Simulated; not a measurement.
**The aluminium atom (doublet): density functionals in def2-QZVPP**

What do functionals of several rungs give for the aluminium atom (doublet)?

Computed with an electronic-structure code, Gaussian basis. Level: def2-QZVPP, all electrons in the functionals, frozen cores in the correlation of double hybrids and RPA.

To be run: SPW92, PBE, BLYP, revPBE, r2SCAN, B97M-V, PBE0, B3LYP, r2SCANh, r2SCAN0, BHLYP, CAM-B3LYP, wB97X-V, wB97M-V, HSE06, B2PLYP, PBE-QIDH.

**1. The atom**

A free atom, in its lowest state of this spin that the program finds.

1 atom, charge 0, spin multiplicity 2.

No dispersion term is added; B97M-V, wB97X-V, wB97M-V hold VV10 nonlocal correlation. B3LYP takes the VWN-RPA correlation. HSE06 is the plane-wave form.

**2. SPW92 (unrestricted)**

in.yaml

```yaml
crystal:
  periodic: [false, false, false]
  atoms:
    - {symbol: Al, position_ang: [0.000000, 0.000000, 0.000000]}
basis:
  gaussian: {orbitals: "def2-QZVPP.json"}
magnetization: {spin_polarized: true, initial_magnetization: 1}
hamiltonian: {xc: {name: SPW92}}
```

The run is started by

```bash
> dft run in.yaml --threads 1 --pin off --events-out ev --progress --plain --max-ram 2611MiB
```

What it wrote:

```text
Functional definition: SPW92
  name "SPW92"
  cite "Dirac, Proc. Camb. Phil. Soc. 26, 376 (1930) doi:10.1017/S0305004100016108"
  cite "Slater, Phys. Rev. 81, 385 (1951) doi:10.1103/PhysRev.81.385"
  cite "Perdew & Wang, Phys. Rev. B 45, 13244 (1992) doi:10.1103/PhysRevB.45.13244"
  exchange = slater_x
  correlation = pw_c
346 factors; their error is unknown
mean field evaluation 1: about -6566.4907 eV, gradient 3.0e0 eV
mean field evaluation 2: about -6566.5455 eV, gradient 8.5e-1 eV
mean field evaluation 4: about -6566.5524 eV, gradient 8.3e-2 eV
mean field evaluation 8: about -6566.5487 eV, gradient 1.9e-4 eV
mean field evaluation 16: about -6566.5487 eV, gradient 9.2e-5 eV
mean field -6566.54870728 eV, -241.3162140258 hartree, gradient 1.8e-5 eV, S^2 0.751740; 1 other end points of the search recorded, 0 dependent functions left out
reference -6566.54873329 eV, -241.3162149820 hartree; 7, 6 occupied and 63, 64 virtual orbitals, 346 factors
Total energy: -6566.54873329 eV, -241.3162149820 hartree
```

Wall time 0.68 s (1 thread of Intel Xeon, shared host).

From the report: ⟨S²⟩ of the determinant 0.752 (pure doublet: 0.75).

**3. PBE (unrestricted)**

in.yaml: that of step 2 with these lines changed.

```diff
@@ -7,2 +7,3 @@
 magnetization: {spin_polarized: true, initial_magnetization: 1}
-hamiltonian: {xc: {name: SPW92}}
+hamiltonian: {xc: {name: PBE}}
+output: {orbitals: {seedname: orbitals}}
```

Same command.

What it wrote:

```text
Functional definition: PBE
  name "PBE"
  cite "Perdew, Burke & Ernzerhof, Phys. Rev. Lett. 77, 3865 (1996) doi:10.1103/PhysRevLett.77.3865"
  parent pbe
  parameter kappa = 0.804
  parameter beta = 0.06672455060314922
  exchange = pbe_x(kappa = kappa, mu = beta*pi^2/3)
  correlation = pbe_c(beta = beta)
346 factors; their error is unknown
mean field evaluation 1: about -6591.4860 eV, gradient 2.3e0 eV
mean field evaluation 2: about -6591.5533 eV, gradient 9.1e-1 eV
mean field evaluation 4: about -6591.5614 eV, gradient 6.2e-2 eV
mean field evaluation 8: about -6591.5577 eV, gradient 7.0e-4 eV
mean field evaluation 16: about -6591.5577 eV, gradient 1.4e-4 eV
mean field -6591.55765571 eV, -242.2352759289 hartree, gradient 3.4e-5 eV, S^2 0.755363; 1 other end points of the search recorded, 0 dependent functions left out
reference -6591.55768841 eV, -242.2352771307 hartree; 7, 6 occupied and 63, 64 virtual orbitals, 346 factors
Total energy: -6591.55768841 eV, -242.2352771307 hartree
```

Run time: 1.2 s. Hardware: 1 thread of Intel Xeon, shared host.

From the report: ⟨S²⟩ of the determinant 0.755 (pure doublet: 0.75).

**4. BLYP (unrestricted)**

in.yaml: that of step 3 with these lines changed.

```diff
@@ -7,3 +7,2 @@
 magnetization: {spin_polarized: true, initial_magnetization: 1}
-hamiltonian: {xc: {name: PBE}}
-output: {orbitals: {seedname: orbitals}}
+hamiltonian: {xc: {name: BLYP}}
```

Same command.

What it wrote:

```text
Functional definition: BLYP
  name "BLYP"
  cite "Becke, Phys. Rev. A 38, 3098 (1988) doi:10.1103/PhysRevA.38.3098"
  cite "Lee, Yang & Parr, Phys. Rev. B 37, 785 (1988) doi:10.1103/PhysRevB.37.785"
  parameter beta = 0.0042
  parameter a = 0.04918
  parameter b = 0.132
  parameter c = 0.2533
  parameter d = 0.349
  exchange = b88_x(beta = beta)
  correlation = lyp_c(a = a, b = b, c = c, d = d)
346 factors; their error is unknown
mean field evaluation 1: about -6595.4909 eV, gradient 2.3e0 eV
mean field evaluation 2: about -6595.5548 eV, gradient 1.4e0 eV
mean field evaluation 4: about -6595.5689 eV, gradient 6.1e-2 eV
mean field evaluation 8: about -6595.5653 eV, gradient 3.9e-4 eV
mean field evaluation 16: about -6595.5653 eV, gradient 1.1e-4 eV
mean field -6595.56528333 eV, -242.3825535275 hartree, gradient 1.5e-5 eV, S^2 0.753905; 1 other end points of the search recorded, 0 dependent functions left out
reference -6595.56549082 eV, -242.3825611529 hartree; 7, 6 occupied and 63, 64 virtual orbitals, 346 factors
Total energy: -6595.56549082 eV, -242.3825611529 hartree
```

Run time: 1.2 s. Hardware: 1 thread of Intel Xeon, shared host.

From the report: ⟨S²⟩ of the determinant 0.754 (pure doublet: 0.75).

**5. revPBE (unrestricted)**

in.yaml: that of step 4 with these lines changed.

```diff
@@ -7,2 +7,2 @@
 magnetization: {spin_polarized: true, initial_magnetization: 1}
-hamiltonian: {xc: {name: BLYP}}
+hamiltonian: {xc: {name: revPBE}}
```

The command is unchanged.

What it wrote:

```text
Functional definition: revPBE
  name "revPBE"
  cite "Zhang & Yang, Phys. Rev. Lett. 80, 890 (1998) doi:10.1103/PhysRevLett.80.890"
  cite "Perdew, Burke & Ernzerhof, Phys. Rev. Lett. 77, 3865 (1996) doi:10.1103/PhysRevLett.77.3865"
  parameter kappa = 1.245
  parameter beta = 0.06672455060314922
  exchange = pbe_x(kappa = kappa, mu = beta*pi^2/3)
  correlation = pbe_c(beta = beta)
346 factors; their error is unknown
mean field evaluation 1: about -6593.8402 eV, gradient 2.2e0 eV
mean field evaluation 2: about -6593.9094 eV, gradient 9.0e-1 eV
mean field evaluation 4: about -6593.9171 eV, gradient 6.7e-2 eV
mean field evaluation 8: about -6593.9134 eV, gradient 9.9e-4 eV
mean field evaluation 16: about -6593.9134 eV, gradient 2.6e-4 eV
mean field evaluation 32: about -6593.9137 eV, gradient 9.5e-2 eV
mean field -6593.91342347 eV, -242.3218487974 hartree, gradient 2.2e-6 eV, S^2 0.756363; 3 other end points of the search recorded, 0 dependent functions left out
reference -6593.91346425 eV, -242.3218502962 hartree; 7, 6 occupied and 63, 64 virtual orbitals, 346 factors
Total energy: -6593.91346425 eV, -242.3218502962 hartree
```

It took 1.6 s on 1 thread of Intel Xeon, shared host.

From the report: ⟨S²⟩ of the determinant 0.756 (pure doublet: 0.75).

**6. r2SCAN (unrestricted)**

in.yaml: that of step 5 with these lines changed.

```diff
@@ -7,2 +7,2 @@
 magnetization: {spin_polarized: true, initial_magnetization: 1}
-hamiltonian: {xc: {name: revPBE}}
+hamiltonian: {xc: {name: r2SCAN}}
```

The command is unchanged.

What it wrote, shortened:

```text
Functional definition: r2SCAN
  name "r2SCAN"
  cite "Furness, Kaplan, Ning, Perdew & Sun, J. Phys. Chem. Lett. 11, 8208 (2020) doi:10.1021/acs.jpclett.0c02405"
  cite "Furness, Kaplan, Ning, Perdew & Sun, J. Phys. Chem. Lett. 11, 9248 (2020) doi:10.1021/acs.jpclett.0c03077"
  parent r2scan
[...]
346 factors; their error is unknown
[...]
mean field -6594.35174233 eV, -242.3379567186 hartree, gradient 1.7e-5 eV, S^2 0.762608; 9 other end points of the search recorded, 0 dependent functions left out
reference -6594.35176196 eV, -242.3379574400 hartree; 7, 6 occupied and 63, 64 virtual orbitals, 346 factors
Total energy: -6594.35176196 eV, -242.3379574400 hartree
```

It took 6 s on 1 thread of Intel Xeon, shared host.

From the report: ⟨S²⟩ of the determinant 0.763 (pure doublet: 0.75).

**7. B97M-V (unrestricted)**

in.yaml: that of step 6 with these lines changed.

```diff
@@ -7,2 +7,2 @@
 magnetization: {spin_polarized: true, initial_magnetization: 1}
-hamiltonian: {xc: {name: r2SCAN}}
+hamiltonian: {xc: {name: B97M-V}}
```

Launched as before.

What it wrote, shortened:

```text
Functional definition: B97M-V
  name "B97M-V"
  cite "Mardirossian & Head-Gordon, J. Chem. Phys. 142, 074111 (2015) doi:10.1063/1.4907719"
  cite "Becke, J. Chem. Phys. 107, 8554 (1997) doi:10.1063/1.475007"
  cite "Vydrov & Van Voorhis, J. Chem. Phys. 133, 244103 (2010) doi:10.1063/1.3521275"
  # Of w^i u^j: cxij and so on, Table III.
[...]
  gx(w, u) = cx00 + cx01*u + cx02*u^2 + (cx10 + cx11*u)*w
  gss(w, u) = css00 + css02*u^2 + css10*w + (css32*w^3 + css42*w^4)*u^2
  gos(w, u) = cos00 + cos01*u + cos03*u^3 + cos10*w + cos32*w^3*u^2
[...]
      + integral(e_c_pw_mod_opposite_spin*gos(b97_w_opposite, b97_u_opposite)) + vv10(b, c)
346 factors; their error is unknown
[...]
mean field -6593.45700251 eV, -242.3050756364 hartree, gradient 7.6e-5 eV, S^2 0.753199; 2 other end points of the search recorded, 0 dependent functions left out
reference -6593.45704902 eV, -242.3050773458 hartree; 7, 6 occupied and 63, 64 virtual orbitals, 346 factors
Total energy: -6593.45704902 eV, -242.3050773458 hartree
```

Wall time 3.6 s (1 thread of Intel Xeon, shared host).

From the report: ⟨S²⟩ of the determinant 0.753 (pure doublet: 0.75).

**8. PBE0 (unrestricted)**

in.yaml: that of step 7 with these lines changed.

```diff
@@ -7,2 +7,3 @@
 magnetization: {spin_polarized: true, initial_magnetization: 1}
-hamiltonian: {xc: {name: B97M-V}}
+hamiltonian: {xc: {name: PBE0}}
+output: {orbitals: {seedname: orbitals}}
```

Launched as before.

What it wrote:

```text
Functional definition: PBE0
  name "PBE0"
  cite "Adamo & Barone, J. Chem. Phys. 110, 6158 (1999) doi:10.1063/1.478522"
  cite "Perdew, Burke & Ernzerhof, Phys. Rev. Lett. 77, 3865 (1996) doi:10.1103/PhysRevLett.77.3865"
  parent pbe
  parameter a = 0.25
  parameter kappa = 0.804
  parameter beta = 0.06672455060314922
  exchange = (1 - a)*pbe_x(kappa = kappa, mu = beta*pi^2/3) + a*exact_x
  correlation = pbe_c(beta = beta)
401 factors; their error is unknown
mean field evaluation 1: about -6592.0575 eV, gradient 2.0e0 eV
mean field evaluation 2: about -6592.1113 eV, gradient 5.7e-1 eV
mean field evaluation 4: about -6592.1156 eV, gradient 4.5e-2 eV
mean field evaluation 8: about -6592.1215 eV, gradient 1.1e-3 eV
mean field -6592.12149005 eV, -242.2559964590 hartree, gradient 8.8e-6 eV, S^2 0.757328; 0 other end points of the search recorded, 0 dependent functions left out
reference -6592.12151489 eV, -242.2559973716 hartree; 7, 6 occupied and 63, 64 virtual orbitals, 401 factors
Total energy: -6592.12151489 eV, -242.2559973716 hartree
```

It took 1.1 s on 1 thread of Intel Xeon, shared host.

From the report: ⟨S²⟩ of the determinant 0.757 (pure doublet: 0.75).

**9. B3LYP (unrestricted)**

in.yaml: that of step 8 with these lines changed.

```diff
@@ -7,3 +7,2 @@
 magnetization: {spin_polarized: true, initial_magnetization: 1}
-hamiltonian: {xc: {name: PBE0}}
-output: {orbitals: {seedname: orbitals}}
+hamiltonian: {xc: {name: B3LYP}}
```

Launched as before.

What it wrote, shortened:

```text
Functional definition: B3LYP
  name "B3LYP"
  cite "Stephens, Devlin, Chabalowski & Frisch, J. Phys. Chem. 98, 11623 (1994) doi:10.1021/j100096a001"
  cite "Becke, Phys. Rev. A 38, 3098 (1988) doi:10.1103/PhysRevA.38.3098"
  cite "Lee, Yang & Parr, Phys. Rev. B 37, 785 (1988) doi:10.1103/PhysRevB.37.785"
  cite "Vosko, Wilk & Nusair, Can. J. Phys. 58, 1200 (1980) doi:10.1139/p80-159"
[...]
382 factors; their error is unknown
[...]
mean field -6595.89846962 eV, -242.3947978978 hartree, gradient 5.1e-5 eV, S^2 0.754905; 1 other end points of the search recorded, 0 dependent functions left out
reference -6595.89862617 eV, -242.3948036511 hartree; 7, 6 occupied and 63, 64 virtual orbitals, 382 factors
Total energy: -6595.89862617 eV, -242.3948036511 hartree
```

Wall time 1.4 s (1 thread of Intel Xeon, shared host).

From the report: ⟨S²⟩ of the determinant 0.755 (pure doublet: 0.75).

**10. r2SCANh (unrestricted)**

in.yaml: that of step 9 with these lines changed.

```diff
@@ -7,2 +7,2 @@
 magnetization: {spin_polarized: true, initial_magnetization: 1}
-hamiltonian: {xc: {name: B3LYP}}
+hamiltonian: {xc: {name: r2SCANh}}
```

The command is unchanged.

What it wrote, shortened:

```text
Functional definition: r2SCANh
  name "r2SCANh"
  cite "Bursch, Neugebauer, Ehlert & Grimme, J. Chem. Phys. 156, 134105 (2022) doi:10.1063/5.0086040"
  cite "Furness, Kaplan, Ning, Perdew & Sun, J. Phys. Chem. Lett. 11, 8208 (2020) doi:10.1021/acs.jpclett.0c02405"
  cite "Furness, Kaplan, Ning, Perdew & Sun, J. Phys. Chem. Lett. 11, 9248 (2020) doi:10.1021/acs.jpclett.0c03077"
  parent r2scan
[...]
346 factors; their error is unknown
[...]
mean field -6594.31870292 eV, -242.3367425427 hartree, gradient 3.9e-5 eV, S^2 0.762721; 2 other end points of the search recorded, 0 dependent functions left out
reference -6594.31872071 eV, -242.3367431962 hartree; 7, 6 occupied and 63, 64 virtual orbitals, 346 factors
Total energy: -6594.31872071 eV, -242.3367431962 hartree
```

Wall time 2.5 s (1 thread of Intel Xeon, shared host).

From the report: ⟨S²⟩ of the determinant 0.763 (pure doublet: 0.75).

(Part 1 of 2 ends here.)
